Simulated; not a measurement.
# BSiH₂ (doublet): PBE, BLYP, r2SCAN, B97M-V, PBE0, B3LYP, wB97M-V, B2PLYP over vertical spin and charge gaps, def2-QZVPP

Aim: run BSiH₂ (doublet) with these functionals over vertical spin and charge gaps, and hold them against the top wave-function level at the same points.

Program: an electronic-structure code, Gaussian basis. Level of theory: def2-QZVPP, all electrons in the functionals, frozen cores in the correlation of double hybrids and RPA. These are calculated values, not measurements.

Plan: PBE, BLYP, r2SCAN, B97M-V, PBE0, B3LYP, wB97M-V, B2PLYP, at charge 0, doublet; charge 0, quartet; charge 1, singlet; charge 1, triplet.

2 further runs of the same task are left out: 2 set aside as unsound or not needed.

## Step 1: What is computed

The geometry is a PBE0/def2-TZVP stationary point (not a proven minimum).

4 atoms, charge 0, spin multiplicity 2.

Atoms are counted from 1 here; the program's logs count them from 0.

Bond lengths: Si1–B2 1.844 Å, B2–H3 1.322 Å, B2–H4 1.185 Å. Angles: Si1–B2–H3 66.1°, Si1–B2–H4 177.9°, H3–B2–H4 116.0°.

No dispersion term is added; B97M-V, wB97M-V hold VV10 nonlocal correlation. B3LYP takes the VWN-RPA correlation.

The geometry shown and the zero of energy belong to the point charge 0, doublet. The yardstick, UCCSD(T), and other wave-function levels (R restricted, U unrestricted, valence and pair active spaces) come from earlier runs.

## Step 2: PBE, charge 0, doublet

Contents of in.yaml:

```yaml
crystal:
  periodic: [false, false, false]
  atoms:
    - {symbol: Si, position_ang: [0.000000, -0.005322, 0.594837]}
    - {symbol: B, position_ang: [0.000000, -0.077872, -1.247918]}
    - {symbol: H, position_ang: [0.000000, 1.150544, -0.760155]}
    - {symbol: H, position_ang: [0.000000, -0.167010, -2.429569]}
basis:
  gaussian: {orbitals: "def2-QZVPP.json"}
magnetization: {spin_polarized: true, initial_magnetization: 1}
hamiltonian: {xc: {name: PBE}}
output: {orbitals: {seedname: orbitals}}
```

Launch:

```sh
$ dft run in.yaml --threads 2 --pin off --events-out ev --progress --plain --max-ram 24576MiB --backend cuda --devices 0, --max-vram 18GiB
```

Log, cut to the lines that bear on the results:

```text
Functional definition: PBE
  name "PBE"
  cite "Perdew, Burke & Ernzerhof, Phys. Rev. Lett. 77, 3865 (1996) doi:10.1103/PhysRevLett.77.3865"
  parent pbe
[...]
678 factors; their error is unknown
[...]
mean field -8578.72924433 eV, -315.2624848577 hartree, gradient 4.3e-5 eV, S^2 0.754579; 3 other end points of the search recorded, 0 dependent functions left out
reference -8578.72928507 eV, -315.2624863546 hartree; 11, 10 occupied and 176, 177 virtual orbitals, 678 factors
Total energy: -8578.72928507 eV, -315.2624863546 hartree
```

It took 6 s on 1 × H100 (card shared with other runs) with 2 threads of AMD EPYC 7R13, shared host; peak host memory 0.78 GiB.

From the report: ⟨S²⟩ of the determinant 0.755 (pure doublet: 0.75).

## Step 3: PBE, charge 0, quartet

Edit in.yaml of step 2 so:

```diff
@@ -9,3 +9,3 @@
   gaussian: {orbitals: "def2-QZVPP.json"}
-magnetization: {spin_polarized: true, initial_magnetization: 1}
+magnetization: {spin_polarized: true, initial_magnetization: 3}
 hamiltonian: {xc: {name: PBE}}
```

Launched as before.

Log, cut to the lines that bear on the results:

```text
Functional definition: PBE
  name "PBE"
  cite "Perdew, Burke & Ernzerhof, Phys. Rev. Lett. 77, 3865 (1996) doi:10.1103/PhysRevLett.77.3865"
  parent pbe
[...]
678 factors; their error is unknown
[...]
mean field -8575.83189519 eV, -315.1560092406 hartree, gradient 5.0e-6 eV, S^2 3.754311; 4 other end points of the search recorded, 0 dependent functions left out
reference -8575.83194030 eV, -315.1560108983 hartree; 12, 9 occupied and 175, 178 virtual orbitals, 678 factors
Total energy: -8575.83194030 eV, -315.1560108983 hartree
```

Wall time 14 s (1 × H100 (card shared with other runs) with 2 threads of AMD EPYC 7R13, shared host); peak host memory 0.79 GiB.

From the report: ⟨S²⟩ of the determinant 3.754 (pure quartet: 3.75).

From charge 0, doublet: +2.897 eV.

## Step 4: PBE, charge 1, singlet

Edit in.yaml of step 3 so:

```diff
@@ -9,3 +9,4 @@
   gaussian: {orbitals: "def2-QZVPP.json"}
-magnetization: {spin_polarized: true, initial_magnetization: 3}
+total_charge: 1
+magnetization: {spin_polarized: true, initial_magnetization: 0}
 hamiltonian: {xc: {name: PBE}}
```

Launched as before.

Log, cut to the lines that bear on the results:

```text
Functional definition: PBE
  name "PBE"
  cite "Perdew, Burke & Ernzerhof, Phys. Rev. Lett. 77, 3865 (1996) doi:10.1103/PhysRevLett.77.3865"
  parent pbe
[...]
678 factors; their error is unknown
[...]
mean field -8569.77617381 eV, -314.9334655844 hartree, gradient 2.1e-5 eV, S^2 0.564440; 9 other end points of the search recorded, 0 dependent functions left out
reference -8569.77621411 eV, -314.9334670655 hartree; 10, 10 occupied and 177, 177 virtual orbitals, 678 factors
Total energy: -8569.77621411 eV, -314.9334670655 hartree
```

Wall time 10 s (1 × H100 (card shared with other runs) with 2 threads of AMD EPYC 7R13, shared host); peak host memory 0.8 GiB.

From the report: ⟨S²⟩ of the determinant 0.564 (pure singlet: 0.00). The determinant is far from a pure spin state, so its energy mixes those of several spin states (harmless only where they are near-degenerate, as at dissociation).

From charge 0, doublet: +8.953 eV.

## Step 5: PBE, charge 1, triplet

Edit in.yaml of step 4 so:

```diff
@@ -10,3 +10,3 @@
 total_charge: 1
-magnetization: {spin_polarized: true, initial_magnetization: 0}
+magnetization: {spin_polarized: true, initial_magnetization: 2}
 hamiltonian: {xc: {name: PBE}}
```

Launched as before.

Log, cut to the lines that bear on the results:

```text
Functional definition: PBE
  name "PBE"
  cite "Perdew, Burke & Ernzerhof, Phys. Rev. Lett. 77, 3865 (1996) doi:10.1103/PhysRevLett.77.3865"
  parent pbe
[...]
678 factors; their error is unknown
[...]
mean field -8569.54958216 eV, -314.9251384949 hartree, gradient 2.5e-5 eV, S^2 2.008375; 0 other end points of the search recorded, 0 dependent functions left out
reference -8569.54962517 eV, -314.9251400758 hartree; 11, 9 occupied and 176, 178 virtual orbitals, 678 factors
Total energy: -8569.54962517 eV, -314.9251400758 hartree
```

It took 7.5 s on 1 × H100 (card shared with other runs) with 2 threads of AMD EPYC 7R13, shared host; peak host memory 0.78 GiB.

From the report: ⟨S²⟩ of the determinant 2.008 (pure triplet: 2.00).

From charge 0, doublet: +9.180 eV.

## Step 6: BLYP, charge 0, doublet

Edit in.yaml of step 5 so:

```diff
@@ -9,5 +9,3 @@
   gaussian: {orbitals: "def2-QZVPP.json"}
-total_charge: 1
-magnetization: {spin_polarized: true, initial_magnetization: 2}
-hamiltonian: {xc: {name: PBE}}
-output: {orbitals: {seedname: orbitals}}
+magnetization: {spin_polarized: true, initial_magnetization: 1}
+hamiltonian: {xc: {name: BLYP}}
```

Same command.

Log, cut to the lines that bear on the results:

```text
Functional definition: BLYP
  name "BLYP"
  cite "Becke, Phys. Rev. A 38, 3098 (1988) doi:10.1103/PhysRevA.38.3098"
  cite "Lee, Yang & Parr, Phys. Rev. B 37, 785 (1988) doi:10.1103/PhysRevB.37.785"
[...]
678 factors; their error is unknown
[...]
mean field -8583.69647039 eV, -315.4450270483 hartree, gradient 1.7e-5 eV, S^2 0.753124; 3 other end points of the search recorded, 0 dependent functions left out
reference -8583.69675317 eV, -315.4450374403 hartree; 11, 10 occupied and 176, 177 virtual orbitals, 678 factors
Total energy: -8583.69675317 eV, -315.4450374403 hartree
```

Wall time 8 s (1 × H100 (card shared with other runs) with 2 threads of AMD EPYC 7R13, shared host); peak host memory 0.78 GiB.

From the report: ⟨S²⟩ of the determinant 0.753 (pure doublet: 0.75).

## Step 7: BLYP, charge 0, quartet

Edit in.yaml of step 6 so:

```diff
@@ -9,3 +9,3 @@
   gaussian: {orbitals: "def2-QZVPP.json"}
-magnetization: {spin_polarized: true, initial_magnetization: 1}
+magnetization: {spin_polarized: true, initial_magnetization: 3}
 hamiltonian: {xc: {name: BLYP}}
```

Launched as before.

Log, cut to the lines that bear on the results:

```text
Functional definition: BLYP
  name "BLYP"
  cite "Becke, Phys. Rev. A 38, 3098 (1988) doi:10.1103/PhysRevA.38.3098"
  cite "Lee, Yang & Parr, Phys. Rev. B 37, 785 (1988) doi:10.1103/PhysRevB.37.785"
[...]
678 factors; their error is unknown
[...]
mean field -8580.62775294 eV, -315.3322537622 hartree, gradient 2.0e-5 eV, S^2 3.753321; 4 other end points of the search recorded, 0 dependent functions left out
reference -8580.62803590 eV, -315.3322641606 hartree; 12, 9 occupied and 175, 178 virtual orbitals, 678 factors
Total energy: -8580.62803590 eV, -315.3322641606 hartree
```

It took 10 s on 1 × H100 (card shared with other runs) with 2 threads of AMD EPYC 7R13, shared host; peak host memory 0.78 GiB.

From the report: ⟨S²⟩ of the determinant 3.753 (pure quartet: 3.75).

From charge 0, doublet: +3.069 eV.

## Step 8: BLYP, charge 1, singlet

Edit in.yaml of step 7 so:

```diff
@@ -9,3 +9,4 @@
   gaussian: {orbitals: "def2-QZVPP.json"}
-magnetization: {spin_polarized: true, initial_magnetization: 3}
+total_charge: 1
+magnetization: {spin_polarized: true, initial_magnetization: 0}
 hamiltonian: {xc: {name: BLYP}}
```

The command is unchanged.

Log, cut to the lines that bear on the results:

```text
Functional definition: BLYP
  name "BLYP"
  cite "Becke, Phys. Rev. A 38, 3098 (1988) doi:10.1103/PhysRevA.38.3098"
  cite "Lee, Yang & Parr, Phys. Rev. B 37, 785 (1988) doi:10.1103/PhysRevB.37.785"
[...]
678 factors; their error is unknown
[...]
mean field -8574.97457948 eV, -315.1245034693 hartree, gradient 2.6e-5 eV, S^2 0.407365; 11 other end points of the search recorded, 0 dependent functions left out
reference -8574.97486091 eV, -315.1245138117 hartree; 10, 10 occupied and 177, 177 virtual orbitals, 678 factors
Total energy: -8574.97486091 eV, -315.1245138117 hartree
```

Run time: 10 s. Hardware: 1 × H100 (card shared with other runs) with 2 threads of AMD EPYC 7R13, shared host; peak host memory 0.8 GiB.

From the report: ⟨S²⟩ of the determinant 0.407 (pure singlet: 0.00).

From charge 0, doublet: +8.722 eV.

## Step 9: BLYP, charge 1, triplet

Edit in.yaml of step 8 so:

```diff
@@ -10,3 +10,3 @@
 total_charge: 1
-magnetization: {spin_polarized: true, initial_magnetization: 0}
+magnetization: {spin_polarized: true, initial_magnetization: 2}
 hamiltonian: {xc: {name: BLYP}}
```

Launched as before.

Log, cut to the lines that bear on the results:

```text
Functional definition: BLYP
  name "BLYP"
  cite "Becke, Phys. Rev. A 38, 3098 (1988) doi:10.1103/PhysRevA.38.3098"
  cite "Lee, Yang & Parr, Phys. Rev. B 37, 785 (1988) doi:10.1103/PhysRevB.37.785"
[...]
678 factors; their error is unknown
[...]
mean field -8574.59418083 eV, -315.1105240769 hartree, gradient 2.2e-5 eV, S^2 2.005844; 0 other end points of the search recorded, 0 dependent functions left out
reference -8574.59446319 eV, -315.1105344535 hartree; 11, 9 occupied and 176, 178 virtual orbitals, 678 factors
Total energy: -8574.59446319 eV, -315.1105344535 hartree
```

Wall time 7 s (1 × H100 (card shared with other runs) with 2 threads of AMD EPYC 7R13, shared host); peak host memory 0.78 GiB.

From the report: ⟨S²⟩ of the determinant 2.006 (pure triplet: 2.00).

From charge 0, doublet: +9.102 eV.

## Step 10: r2SCAN, charge 0, doublet

Edit in.yaml of step 9 so:

```diff
@@ -9,4 +9,3 @@
   gaussian: {orbitals: "def2-QZVPP.json"}
-total_charge: 1
-magnetization: {spin_polarized: true, initial_magnetization: 2}
-hamiltonian: {xc: {name: BLYP}}
+magnetization: {spin_polarized: true, initial_magnetization: 1}
+hamiltonian: {xc: {name: r2SCAN}}
```

Same command.

Log, cut to the lines that bear on the results:

```text
Functional definition: r2SCAN
  name "r2SCAN"
  cite "Furness, Kaplan, Ning, Perdew & Sun, J. Phys. Chem. Lett. 11, 8208 (2020) doi:10.1021/acs.jpclett.0c02405"
  cite "Furness, Kaplan, Ning, Perdew & Sun, J. Phys. Chem. Lett. 11, 9248 (2020) doi:10.1021/acs.jpclett.0c03077"
  parent r2scan
[...]
678 factors; their error is unknown
[...]
mean field -8582.67625675 eV, -315.4075348886 hartree, gradient 7.8e-5 eV, S^2 0.759147; 3 other end points of the search recorded, 0 dependent functions left out
reference -8582.67627459 eV, -315.4075355444 hartree; 11, 10 occupied and 176, 177 virtual orbitals, 678 factors
Total energy: -8582.67627459 eV, -315.4075355444 hartree
```

Run time: 7 s. Hardware: 1 × H100 (card shared with other runs) with 2 threads of AMD EPYC 7R13, shared host; peak host memory 0.81 GiB.

From the report: ⟨S²⟩ of the determinant 0.759 (pure doublet: 0.75).

## Step 11: r2SCAN, charge 0, quartet

Edit in.yaml of step 10 so:

```diff
@@ -9,3 +9,3 @@
   gaussian: {orbitals: "def2-QZVPP.json"}
-magnetization: {spin_polarized: true, initial_magnetization: 1}
+magnetization: {spin_polarized: true, initial_magnetization: 3}
 hamiltonian: {xc: {name: r2SCAN}}
```

Launched as before.

Log, cut to the lines that bear on the results:

```text
Functional definition: r2SCAN
  name "r2SCAN"
  cite "Furness, Kaplan, Ning, Perdew & Sun, J. Phys. Chem. Lett. 11, 8208 (2020) doi:10.1021/acs.jpclett.0c02405"
  cite "Furness, Kaplan, Ning, Perdew & Sun, J. Phys. Chem. Lett. 11, 9248 (2020) doi:10.1021/acs.jpclett.0c03077"
  parent r2scan
[...]
678 factors; their error is unknown
[...]
mean field -8579.83212668 eV, -315.3030150363 hartree, gradient 5.9e-6 eV, S^2 3.758839; 4 other end points of the search recorded, 0 dependent functions left out
reference -8579.83214570 eV, -315.3030157354 hartree; 12, 9 occupied and 175, 178 virtual orbitals, 678 factors
Total energy: -8579.83214570 eV, -315.3030157354 hartree
```

Wall time 12 s (1 × H100 (card shared with other runs) with 2 threads of AMD EPYC 7R13, shared host); peak host memory 0.81 GiB.

From the report: ⟨S²⟩ of the determinant 3.759 (pure quartet: 3.75).

From charge 0, doublet: +2.844 eV.

## Step 12: r2SCAN, charge 1, singlet

Edit in.yaml of step 11 so:

```diff
@@ -9,3 +9,4 @@
   gaussian: {orbitals: "def2-QZVPP.json"}
-magnetization: {spin_polarized: true, initial_magnetization: 3}
+total_charge: 1
+magnetization: {spin_polarized: true, initial_magnetization: 0}
 hamiltonian: {xc: {name: r2SCAN}}
```

Same command.

Log, cut to the lines that bear on the results:

```text
Functional definition: r2SCAN
  name "r2SCAN"
  cite "Furness, Kaplan, Ning, Perdew & Sun, J. Phys. Chem. Lett. 11, 8208 (2020) doi:10.1021/acs.jpclett.0c02405"
  cite "Furness, Kaplan, Ning, Perdew & Sun, J. Phys. Chem. Lett. 11, 9248 (2020) doi:10.1021/acs.jpclett.0c03077"
  parent r2scan
[...]
678 factors; their error is unknown
[...]
mean field -8573.73421790 eV, -315.0789210222 hartree, gradient 2.7e-5 eV, S^2 0.725351; 8 other end points of the search recorded, 0 dependent functions left out
reference -8573.73423303 eV, -315.0789215782 hartree; 10, 10 occupied and 177, 177 virtual orbitals, 678 factors
Total energy: -8573.73423303 eV, -315.0789215782 hartree
```

Wall time 12 s (1 × H100 (card shared with other runs) with 2 threads of AMD EPYC 7R13, shared host); peak host memory 0.82 GiB.

From the report: ⟨S²⟩ of the determinant 0.725 (pure singlet: 0.00). The determinant is far from a pure spin state, so its energy mixes those of several spin states (harmless only where they are near-degenerate, as at dissociation).

From charge 0, doublet: +8.942 eV.

## Step 13: r2SCAN, charge 1, triplet

Edit in.yaml of step 12 so:

```diff
@@ -10,3 +10,3 @@
 total_charge: 1
-magnetization: {spin_polarized: true, initial_magnetization: 0}
+magnetization: {spin_polarized: true, initial_magnetization: 2}
 hamiltonian: {xc: {name: r2SCAN}}
```

The command is unchanged.

Log, cut to the lines that bear on the results:

```text
Functional definition: r2SCAN
  name "r2SCAN"
  cite "Furness, Kaplan, Ning, Perdew & Sun, J. Phys. Chem. Lett. 11, 8208 (2020) doi:10.1021/acs.jpclett.0c02405"
  cite "Furness, Kaplan, Ning, Perdew & Sun, J. Phys. Chem. Lett. 11, 9248 (2020) doi:10.1021/acs.jpclett.0c03077"
  parent r2scan
[...]
678 factors; their error is unknown
[...]
mean field -8573.50246950 eV, -315.0704044253 hartree, gradient 3.9e-5 eV, S^2 2.020948; 0 other end points of the search recorded, 0 dependent functions left out
reference -8573.50248534 eV, -315.0704050076 hartree; 11, 9 occupied and 176, 178 virtual orbitals, 678 factors
Total energy: -8573.50248534 eV, -315.0704050076 hartree
```

Run time: 7.5 s. Hardware: 1 × H100 (card shared with other runs) with 2 threads of AMD EPYC 7R13, shared host; peak host memory 0.8 GiB.

From the report: ⟨S²⟩ of the determinant 2.021 (pure triplet: 2.00).

From charge 0, doublet: +9.174 eV.

[end of part 1 of 3]
